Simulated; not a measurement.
# BH₂− (triplet): one geometry, many settings at scale of all distances = 1.721

Aim: run BH₂− (triplet) at one geometry under a spread of methods and options, and see what each costs and gives.

Computed with an electronic-structure code, Gaussian basis. Level: the settings change from run to run.

17 further runs of the same task are left out: 12 that didn't finish, 5 set aside as unsound or not needed.

## 1. What is computed

The geometry derives from a PBE0/def2-TZVPD stationary point (not a proven minimum). All distances are scaled together.

3 atoms, charge -1, spin multiplicity 3.

Atoms are counted from 1 here; the program's logs count them from 0.

No contacts short enough for the rule that draws bonds.

## 2. CASSCF(2,5)/6-31++G**

File in.yaml:

```yaml
crystal:
  periodic: [false, false, false]
  atoms:
    - {symbol: B, position_ang: [0.000000, -0.140939, 0.000000]}
    - {symbol: H, position_ang: [0.000000, 0.755846, -1.877737]}
    - {symbol: H, position_ang: [0.000000, 0.755846, 1.877737]}
basis:
  gaussian: {orbitals: "6-31++G**", fitting: {mean_field: def2-universal-jkfit}}
total_charge: -1
magnetization: {spin_polarized: false, initial_magnetization: 2}
correlation: {active_space: {window: {electrons: 2, orbitals: 5}, states: [{multiplicity: 3, weights: [1, 0.5, 1, 0.5]}], root: 1}}
```

The run is started by

```
$ dft run in.yaml --threads 1 --pin off --events-out ev --progress --plain --max-ram 2393MiB
```

Standard output:

```text
Functional definition: HF
  name "HF"
  cite "Fock, Z. Phys. 61, 126 (1930) doi:10.1007/BF01340294"
  parent pbe
  exchange = exact_x
  correlation = 0
111 factors; integrals over basis functions are off by at most 4.4e-1 eV
mean field evaluation 1: about -692.7139 eV, gradient 1.2e1 eV
mean field evaluation 2: about -694.5101 eV, gradient 9.3e0 eV
mean field evaluation 4: about -695.3000 eV, gradient 2.0e0 eV
mean field evaluation 8: about -695.4916 eV, gradient 3.5e-1 eV
mean field evaluation 16: about -694.6513 eV, gradient 9.6e-5 eV
mean field evaluation 32: about -694.7735 eV, gradient 1.2e-1 eV
mean field evaluation 64: about -694.3126 eV, gradient 2.4e0 eV
mean field -695.49806551 eV, -25.5590824818 hartree, gradient 7.5e-7 eV, S^2 2.000000; 12 other end points of the search recorded, 0 dependent functions left out
reference -695.49806551 eV, -25.5590824818 hartree; 5, 3 occupied and 26, 28 virtual orbitals, 111 factors
state -695.41618881 eV, -25.5560735687 hartree
state -694.58908249 eV, -25.5256779722 hartree
state -693.10826568 eV, -25.4712589581 hartree
state -691.91850126 eV, -25.4275359219 hartree
Total energy: -694.58908249 eV, -25.5256779722 hartree
```

Run time: 0.42 s. Hardware: 1 thread of AMD EPYC 7R43, shared host.

From the report: 25 determinants; active occupations (of the averaged states) 0.87, 0.45, 0.33, 0.29, 0.05.

## 3. BCCD on UHF/def2-SVPD

File in.yaml:

```yaml
crystal:
  periodic: [false, false, false]
  atoms:
    - {symbol: B, position_ang: [0.000000, -0.140939, 0.000000]}
    - {symbol: H, position_ang: [0.000000, 0.755846, -1.877737]}
    - {symbol: H, position_ang: [0.000000, 0.755846, 1.877737]}
basis:
  gaussian: {orbitals: def2-SVPD}
total_charge: -1
magnetization: {spin_polarized: true, initial_magnetization: 2}
correlation: {method: bccd, electrons: valence}
```

Same command.

Standard output (excerpt; [...] marks lines left out):

```text
Functional definition: HF
  name "HF"
  cite "Fock, Z. Phys. 61, 126 (1930) doi:10.1007/BF01340294"
  parent pbe
[...]
357 factors; integrals over basis functions are off by at most 1.0e-3 eV
[...]
mean field -695.15337743 eV, -25.5464154286 hartree, gradient 2.9e-6 eV, S^2 2.184814; 8 other end points of the search recorded, 0 dependent functions left out
determinant -695.15337743 eV, -25.5464154286 hartree, with singles and doubles -698.24137012 eV, -25.6598970670 hartree
determinant -694.39823253 eV, -25.5186643653 hartree, with singles and doubles -697.39876273 eV, -25.6289318164 hartree
determinant -693.26849033 eV, -25.4771471053 hartree, with singles and doubles -696.13781098 eV, -25.5825926944 hartree
determinant -692.79622336 eV, -25.4597916142 hartree, with singles and doubles -695.92973448 eV, -25.5749460239 hartree
determinant -692.47709506 eV, -25.4480638654 hartree, with singles and doubles -694.83621013 eV, -25.5347597454 hartree
determinant -692.19726135 eV, -25.4377801665 hartree, with singles and doubles -695.75508258 eV, -25.5685276851 hartree
1 core orbitals not correlated: weight in the atoms' cores, before any rotation towards them, 1.000 or more for the frozen orbitals, at most 0.000 for the correlated occupied ones
reference -695.15337743 eV, -25.5464154286 hartree; 4, 2 occupied and 31, 33 virtual orbitals, 357 factors
second order -2.01804453 eV of doubles, -0.00000000 eV of singles
cycle   1  -3.06261816 eV  change   -1.0e-1 eV  update   3.6e-2
[...]
cycle  14  -3.04426658 eV  change    7.4e-7 eV  update   3.4e-6
WARN: the results are in doubt because among natural orbitals full CI differs from the method by -0.083 eV
Total energy: -698.19764400 eV, -25.6582901618 hartree
In doubt: among natural orbitals full CI differs from the method by -0.083 eV
```

Wall time 1.3 s (1 thread of AMD EPYC 7R43, shared host).

From the report: ⟨S²⟩ of the determinant 2.185 (pure triplet: 2.00); correlation -3.0443 eV; largest double amplitude 0.09. Mind the lines of doubt at the end of the log.

## 4. CCSD/def2-mTZVP

File in.yaml:

```yaml
crystal:
  periodic: [false, false, false]
  atoms:
    - {symbol: B, position_ang: [0.000000, -0.140939, 0.000000]}
    - {symbol: H, position_ang: [0.000000, 0.755846, -1.877737]}
    - {symbol: H, position_ang: [0.000000, 0.755846, 1.877737]}
basis:
  gaussian: {orbitals: def2-mTZVP, point_charges: [{charge: 1.00, position_ang: [4.264, -0.271, -0.213]}]}
total_charge: -1
magnetization: {spin_polarized: false, initial_magnetization: 2}
hamiltonian: {xc: {name: r2SCAN}}
correlation: {method: ccsd, electrons: outside_noble_gas, diis_vectors: 2}
```

Launched as before.

Standard output (excerpt; [...] marks lines left out):

```text
Functional definition: r2SCAN
  name "r2SCAN"
  cite "Furness, Kaplan, Ning, Perdew & Sun, J. Phys. Chem. Lett. 11, 8208 (2020) doi:10.1021/acs.jpclett.0c02405"
  cite "Furness, Kaplan, Ning, Perdew & Sun, J. Phys. Chem. Lett. 11, 9248 (2020) doi:10.1021/acs.jpclett.0c03077"
  parent r2scan
[...]
247 factors; integrals over basis functions are off by at most 2.8e-4 eV
[...]
mean field -704.55426294 eV, -25.8918915991 hartree, gradient 8.3e-6 eV, S^2 2.000000; 0 other end points of the search recorded, 0 dependent functions left out
[...]
1 core orbitals not correlated: weight in the atoms' cores, before any rotation towards them, 1.000 or more for the frozen orbitals, at most 0.000 for the correlated occupied ones
reference -698.60073119 eV, -25.6731033427 hartree; 4, 2 occupied and 20, 22 virtual orbitals, 247 factors
second order -2.26102220 eV of doubles, -0.25139141 eV of singles
cycle   1  -2.83617242 eV  change   -3.3e-1 eV  update   9.6e-2
[...]
cycle  20  -3.20564400 eV  change   -5.3e-6 eV  update   5.8e-6
WARN: the results are in doubt because among natural orbitals full CI differs from the method by -0.131 eV
Total energy: -701.80637519 eV, -25.7909085868 hartree
In doubt: among natural orbitals full CI differs from the method by -0.131 eV
```

It took 0.81 s on 1 thread of AMD EPYC 7R43, shared host.

From the report: correlation -3.2056 eV; T1 0.028; largest double amplitude 0.12. The orbitals are Kohn-Sham ones, so correlation energy and T1 don't compare with those on Hartree-Fock orbitals. Mind the lines of doubt at the end of the log.

## 5. CASSCF(4,9)/6-31++G**

File in.yaml:

```yaml
crystal:
  periodic: [false, false, false]
  atoms:
    - {symbol: B, position_ang: [0.000000, -0.140939, 0.000000]}
    - {symbol: H, position_ang: [0.000000, 0.755846, -1.877737]}
    - {symbol: H, position_ang: [0.000000, 0.755846, 1.877737]}
basis:
  gaussian: {orbitals: "6-31++G**"}
total_charge: -1
magnetization: {spin_polarized: false, initial_magnetization: 2}
correlation: {active_space: {window: {electrons: 4, orbitals: 9}, states: [{multiplicity: 3, weights: [1, 1]}, {multiplicity: 5, weights: [1]}], root: 1}}
```

Same command.

Standard output:

```text
Functional definition: HF
  name "HF"
  cite "Fock, Z. Phys. 61, 126 (1930) doi:10.1007/BF01340294"
  parent pbe
  exchange = exact_x
  correlation = 0
504 factors; integrals over basis functions are off by at most 2.0e-7 eV
mean field evaluation 1: about -692.7283 eV, gradient 1.2e1 eV
mean field evaluation 2: about -692.7301 eV, gradient 1.2e1 eV
mean field evaluation 4: about -695.0877 eV, gradient 2.8e0 eV
mean field evaluation 8: about -695.4884 eV, gradient 4.3e-1 eV
mean field evaluation 16: about -692.1302 eV, gradient 1.2e1 eV
mean field evaluation 32: about -692.8542 eV, gradient 2.8e-4 eV
mean field evaluation 64: about -692.8635 eV, gradient 2.2e-1 eV
mean field evaluation 96: about -694.4379 eV, gradient 5.1e0 eV
mean field -695.49798172 eV, -25.5590794026 hartree, gradient 5.7e-6 eV, S^2 2.000000; 12 other end points of the search recorded, 0 dependent functions left out
reference -695.49798172 eV, -25.5590794026 hartree; 5, 3 occupied and 26, 28 virtual orbitals, 504 factors
state -696.64049502 eV, -25.6010659920 hartree
state -695.99391248 eV, -25.5773045219 hartree
state -694.14854586 eV, -25.5094885495 hartree
Total energy: -695.99391248 eV, -25.5773045219 hartree
```

It took 6 s on 1 thread of AMD EPYC 7R43, shared host.

From the report: 1,296 determinants; active occupations (of the averaged states) 1.55, 1.00, 0.66, 0.66, 0.08, 0.02, 0.01, 0.01, 0.01.

## 6. CISD/cc-pVTZ

File in.yaml:

```yaml
crystal:
  periodic: [false, false, false]
  atoms:
    - {symbol: B, position_ang: [0.000000, -0.140939, 0.000000]}
    - {symbol: H, position_ang: [0.000000, 0.755846, -1.877737]}
    - {symbol: H, position_ang: [0.000000, 0.755846, 1.877737]}
basis:
  gaussian: {orbitals: cc-pVTZ}
total_charge: -1
magnetization: {spin_polarized: false, initial_magnetization: 2}
correlation: {active_space: {ras: {orbitals: [2, 2, 53], electrons: 6, max_holes: 2, max_particles: 2}, fixed_orbitals: true}}
scf: {lower_state_search: off}
```

Launched as before.

Standard output:

```text
Functional definition: HF
  name "HF"
  cite "Fock, Z. Phys. 61, 126 (1930) doi:10.1007/BF01340294"
  parent pbe
  exchange = exact_x
  correlation = 0
these checks for a lower state are left out or cut short: stability, starts, cluster_reference, orbital_swaps, neighbouring_geometries, increment
321 factors; integrals over basis functions are off by at most 9.0e-4 eV
mean field evaluation 1: about -693.9547 eV, gradient 9.6e0 eV
mean field evaluation 2: about -693.9664 eV, gradient 9.6e0 eV
mean field evaluation 4: about -695.3673 eV, gradient 2.0e0 eV
mean field evaluation 8: about -695.5893 eV, gradient 3.9e-1 eV
mean field evaluation 16: about -695.6037 eV, gradient 2.7e-6 eV
mean field -695.60365591 eV, -25.5629628576 hartree, gradient 2.7e-6 eV, S^2 2.000000; 0 other end points of the search recorded, 0 dependent functions left out
reference -695.60365591 eV, -25.5629628576 hartree; 5, 3 occupied and 53, 55 virtual orbitals, 321 factors
state -699.15266895 eV, -25.6933866812 hartree
Total energy: -699.15266895 eV, -25.6933866812 hartree
Checks for a lower state left out: stability, starts, cluster_reference, orbital_swaps, neighbouring_geometries, increment
```

Wall time 1.3 s (1 thread of AMD EPYC 7R43, shared host).

From the report: 28,224 determinants.

## 7. CCSD on ROHF/6-31G*

File in.yaml:

```yaml
crystal:
  periodic: [false, false, false]
  atoms:
    - {symbol: B, position_ang: [0.000000, -0.140939, 0.000000]}
    - {symbol: H, position_ang: [0.000000, 0.755846, -1.877737]}
    - {symbol: H, position_ang: [0.000000, 0.755846, 1.877737]}
basis:
  gaussian: {orbitals: "6-31G*", point_charges: [{charge: -1.00, position_ang: [3.547, -0.882, 0.384]}]}
total_charge: -1
magnetization: {spin_polarized: false, initial_magnetization: 2}
correlation: {method: ccsd, electrons: outside_noble_gas}
accuracy: high
```

Same command.

Standard output (excerpt; [...] marks lines left out):

```text
Functional definition: HF
  name "HF"
  cite "Fock, Z. Phys. 61, 126 (1930) doi:10.1007/BF01340294"
  parent pbe
[...]
344 factors; integrals over basis functions are off by at most 2.8e-9 eV
[...]
mean field -691.22328770 eV, -25.4019872949 hartree, gradient 3.0e-8 eV, S^2 2.000000; 6 other end points of the search recorded, 0 dependent functions left out
[...]
determinant -691.22328770 eV, -25.4019872949 hartree, with singles and doubles -693.77908866 eV, -25.4959112479 hartree
determinant -690.39752288 eV, -25.3716409975 hartree, with singles and doubles -693.06162752 eV, -25.4695450374 hartree
determinant -688.80319409 eV, -25.3130504952 hartree, with singles and doubles -691.60765280 eV, -25.4161124518 hartree
1 core orbitals not correlated: weight in the atoms' cores, before any rotation towards them, 1.000 or more for the frozen orbitals, at most 0.000 for the correlated occupied ones
reference -691.22328770 eV, -25.4019872949 hartree; 4, 2 occupied and 14, 16 virtual orbitals, 344 factors
second order -1.64542374 eV of doubles, -0.06960436 eV of singles
cycle   1  -2.55493859 eV  change    8.6e-4 eV  update   1.3e-3
[...]
cycle  30  -2.55388662 eV  change   7.3e-10 eV  update  7.4e-10
Total energy: -693.77717432 eV, -25.4958408970 hartree
```

Run time: 0.45 s. Hardware: 1 thread of AMD EPYC 7R43, shared host.

From the report: correlation -2.5539 eV; T1 0.053; largest double amplitude 0.12.

## 8. MRCISD+Q(relaxed)(2,6)/6-31++G**

File in.yaml:

```yaml
crystal:
  periodic: [false, false, false]
  atoms:
    - {symbol: B, position_ang: [0.000000, -0.140939, 0.000000]}
    - {symbol: H, position_ang: [0.000000, 0.755846, -1.877737]}
    - {symbol: H, position_ang: [0.000000, 0.755846, 1.877737]}
basis:
  gaussian: {orbitals: "6-31++G**"}
total_charge: -1
magnetization: {spin_polarized: false, initial_magnetization: 2}
correlation: {method: fic_mrcisd_q_relaxed, electrons: valence, active_space: {window: {electrons: 2, orbitals: 6}}}
```

Same command.

Standard output (excerpt; [...] marks lines left out):

```text
Functional definition: HF
  name "HF"
  cite "Fock, Z. Phys. 61, 126 (1930) doi:10.1007/BF01340294"
  parent pbe
[...]
273 factors; integrals over basis functions are off by at most 6.3e-4 eV
[...]
mean field -695.49786686 eV, -25.5590751817 hartree, gradient 5.6e-6 eV, S^2 2.000000; 12 other end points of the search recorded, 0 dependent functions left out
reference -695.49786686 eV, -25.5590751817 hartree; 5, 3 occupied and 26, 28 virtual orbitals, 273 factors
state -695.61192885 eV, -25.5632668826 hartree
contracted CI cycle   1: correlation 0.00000000 eV, 0.0000000000 hartree, residual 1.08e1 eV
contracted CI cycle   2: correlation -2.30762825 eV, -0.0848037742 hartree, residual 3.76e0 eV
contracted CI cycle   3: correlation -2.69870858 eV, -0.0991757110 hartree, residual 2.12e0 eV
contracted CI cycle   4: correlation -2.79938772 eV, -0.1028756011 hartree, residual 8.80e-1 eV
[...]
contracted CI cycle   7: correlation -2.82596500 eV, -0.1038522982 hartree, residual 8.85e-2 eV
contracted CI cycle   8: correlation -2.82619701 eV, -0.1038608245 hartree, residual 4.20e-2 eV
contracted CI cycle   9: correlation -2.82625335 eV, -0.1038628950 hartree, residual 2.03e-2 eV
contracted CI cycle  10: correlation -2.82626487 eV, -0.1038633181 hartree, residual 9.23e-3 eV
contracted CI cycle  11: correlation -2.82626716 eV, -0.1038634026 hartree, residual 3.94e-3 eV
contracted CI cycle  12: correlation -2.82626759 eV, -0.1038634181 hartree, residual 1.91e-3 eV
contracted CI cycle  13: correlation -2.82626769 eV, -0.1038634219 hartree, residual 9.70e-4 eV
contracted CI cycle  14: correlation -2.82626772 eV, -0.1038634230 hartree, residual 5.45e-4 eV
contracted CI cycle  15: correlation -2.82626773 eV, -0.1038634233 hartree, residual 2.95e-4 eV
state -695.61192885 eV, -25.5632668826 hartree; corrected -698.84179731 eV, -25.6819623591 hartree
Total energy: -698.84179731 eV, -25.6819623591 hartree
```

It took 1.9 s on 1 thread of AMD EPYC 7R43, shared host.

From the report: 10 determinants; active occupations 0.99, 0.99, 0.01, 0.01, 0.00, 0.00.

## 9. CCSDT(Q) on ROHF/6-31++G**

in.yaml, as its differences from that of step 8:

```diff
@@ -10,2 +10,2 @@
 magnetization: {spin_polarized: false, initial_magnetization: 2}
-correlation: {method: fic_mrcisd_q_relaxed, electrons: valence, active_space: {window: {electrons: 2, orbitals: 6}}}
+correlation: {method: ccsdt_q, electrons: all, diis_vectors: 4}
```

Same command.

Standard output (excerpt; [...] marks lines left out):

```text
Functional definition: HF
  name "HF"
  cite "Fock, Z. Phys. 61, 126 (1930) doi:10.1007/BF01340294"
  parent pbe
[...]
504 factors; integrals over basis functions are off by at most 2.0e-7 eV
[...]
mean field -695.49798172 eV, -25.5590794026 hartree, gradient 5.7e-6 eV, S^2 2.000000; 15 other end points of the search recorded, 0 dependent functions left out
[...]
determinant -695.49798172 eV, -25.5590794026 hartree, with singles and doubles -698.68008739 eV, -25.6760196290 hartree
determinant -694.77334304 eV, -25.5324494226 hartree, with singles and doubles -697.88210082 eV, -25.6466941638 hartree
determinant -694.65097487 eV, -25.5279524751 hartree, with singles and doubles -697.92729466 eV, -25.6483550066 hartree
determinant -693.22304546 eV, -25.4754770373 hartree, with singles and doubles -696.58872630 eV, -25.5991635266 hartree
determinant -693.02906072 eV, -25.4683482294 hartree, with singles and doubles -696.85950313 eV, -25.6091143918 hartree
determinant -692.85423256 eV, -25.4619234131 hartree, with singles and doubles -696.37175158 eV, -25.5911898528 hartree
determinant -692.74585452 eV, -25.4579405936 hartree, with singles and doubles -695.43996178 eV, -25.5569472091 hartree
reference -695.49798172 eV, -25.5590794026 hartree; 5, 3 occupied and 26, 28 virtual orbitals, 504 factors
second order -2.23755411 eV of doubles, -0.08619062 eV of singles
cycle   1  -2.73649090 eV  change   -4.1e-1 eV  update   1.0e-1
[...]
cycle  21  -3.40521698 eV  change   -6.1e-7 eV  update   9.2e-7
perturbative correction -0.00488841 eV, -0.0001796457 hartree
Total energy: -698.90808711 eV, -25.6843984642 hartree
```

It took 6.5 s on 1 thread of AMD EPYC 7R43, shared host.

From the report: correlation -3.4101 eV; T1 0.055; largest double amplitude 0.09.

## 10. CCSD on UHF/6-31G*

File in.yaml:

```yaml
crystal:
  periodic: [false, false, false]
  atoms:
    - {symbol: B, position_ang: [0.000000, -0.140939, 0.000000]}
    - {symbol: H, position_ang: [0.000000, 0.755846, -1.877737]}
    - {symbol: H, position_ang: [0.000000, 0.755846, 1.877737]}
basis:
  gaussian: {orbitals: "6-31G*"}
total_charge: -1
magnetization: {spin_polarized: true, initial_magnetization: 2}
correlation: {method: ccsd, electrons: valence, diis_vectors: 4}
```

The command is unchanged.

Standard output (excerpt; [...] marks lines left out):

```text
Functional definition: HF
  name "HF"
  cite "Fock, Z. Phys. 61, 126 (1930) doi:10.1007/BF01340294"
  parent pbe
[...]
203 factors; integrals over basis functions are off by at most 3.0e-4 eV
[...]
mean field -695.04840188 eV, -25.5425576482 hartree, gradient 5.8e-6 eV, S^2 2.162656; 12 other end points of the search recorded, 0 dependent functions left out
determinant -695.04840188 eV, -25.5425576482 hartree, with singles and doubles -697.41876697 eV, -25.6296669586 hartree
determinant -694.16795605 eV, -25.5102018607 hartree, with singles and doubles -696.41437253 eV, -25.5927561438 hartree
determinant -692.91640230 eV, -25.4642081091 hartree, with singles and doubles -695.29193617 eV, -25.5515073686 hartree
determinant -692.48003384 eV, -25.4481718637 hartree, with singles and doubles -694.93918387 eV, -25.5385439606 hartree
determinant -691.81199469 eV, -25.4236218777 hartree, with singles and doubles -693.79986635 eV, -25.4966748139 hartree
determinant -691.74425734 eV, -25.4211325762 hartree, with singles and doubles -694.75036650 eV, -25.5316050503 hartree
1 core orbitals not correlated: weight in the atoms' cores, before any rotation towards them, 1.000 or more for the frozen orbitals, at most 0.000 for the correlated occupied ones
reference -695.04840188 eV, -25.5425576482 hartree; 4, 2 occupied and 14, 16 virtual orbitals, 203 factors
second order -1.44030069 eV of doubles, -0.00000000 eV of singles
cycle   1  -2.36970661 eV  change    6.6e-4 eV  update   3.8e-3
[...]
cycle  13  -2.37305789 eV  change    3.0e-6 eV  update   7.5e-7
WARN: the results are in doubt because among natural orbitals full CI differs from the method by -0.080 eV
Total energy: -697.42145976 eV, -25.6297659170 hartree
In doubt: among natural orbitals full CI differs from the method by -0.080 eV
```

Run time: 0.45 s. Hardware: 1 thread of AMD EPYC 7R43, shared host.

From the report: ⟨S²⟩ of the determinant 2.163 (pure triplet: 2.00); correlation -2.3731 eV; T1 0.068; largest double amplitude 0.12. Mind the lines of doubt at the end of the log.

## 11. All runs side by side

 † marks a result that the program doubts.

```
                                                        level         correlated  functions  energy (eV)    time
         CASSCF(2,5)/6-31++G** (excited root 1 of an average)                            31    -694.5891  0.42 s
                                      BCCD on UHF/def2-SVPD †            valence         36    -698.1976   1.3 s
CCSD/def2-mTZVP (beside a point charge, on r2SCAN orbitals) †  outside noble gas         25    -701.8064  0.81 s
         CASSCF(4,9)/6-31++G** (excited root 1 of an average)                            31    -695.9939     6 s
                                                 CISD/cc-pVTZ  outside noble gas         58    -699.1527   1.3 s
                  CCSD on ROHF/6-31G* (beside a point charge)  outside noble gas         19    -693.7772  0.45 s
                             MRCISD+Q(relaxed)(2,6)/6-31++G**            valence         31    -698.8418   1.9 s
                                   CCSDT(Q) on ROHF/6-31++G**                all         31    -698.9081   6.5 s
                                         CCSD on UHF/6-31G* †            valence         19    -697.4215  0.45 s
```

## 12. Outcome

```
quantity                                                         value
    runs                                                             9
quickest  CASSCF(2,5)/6-31++G** (excited root 1 of an average), 0.42 s
 slowest                             CCSDT(Q) on ROHF/6-31++G**, 6.5 s
```

**Reading.** Total energies in different bases, with other cores or another treatment of relativity can't be set against each other. CCSDT(Q) on ROHF/6-31++G** took 16 times as long as CASSCF(2,5)/6-31++G** (excited root 1 of an average); the jobs differ in more than the method.
